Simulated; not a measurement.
**Question.** Na (bcc (W type), Im-3m) is relaxed with PBE in a plane-wave PAW code. What lattice parameters of the conventional cell result?

**Answer.** a = 4.197 Å.

Measured, for comparison: a (Å) 4.214 [static lattice; 0 K; as given in Daniel Mejia-Rodriguez, S. B. Trickey, Physical review. B. (2018), arXiv:1807.09216] against 4.197. The calculation is for a static lattice.

The cell was relaxed with PBE under the symmetry of its start.

Potentials: the earlier of the program's two PAW sets.
